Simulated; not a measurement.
### Question
Li2O (anti-fluorite, Fm-3m) is relaxed with the unnamed program at the PBE level (PAW). What lattice parameters of the conventional cell result?

### Answer
a = 4.626 Å.

### Question
Is it a metal or does it have a gap at this level?

### Answer
A gap of 4.98 eV, indirect.

Measured, for comparison: gap (eV) 8.00 [temperature not stated; as given in arXiv:1807.05623] against 4.98; a (Å) 4.573 [0 K or low temperature; as given in Alok Shukla, Michael Dolg, Peter Fulde et al., The Journal of Chemical Physics (1998), arXiv:cond-mat/9803380] against 4.626. The calculation is for a static lattice.

The cell was relaxed with PBE under the symmetry of its start. The volume moved by -18 % from the start of the relaxation. The volume fell by over 15 % from the filed cell, which may lack light atoms or belong to other conditions.

Potentials: the later of the program's two PAW sets.
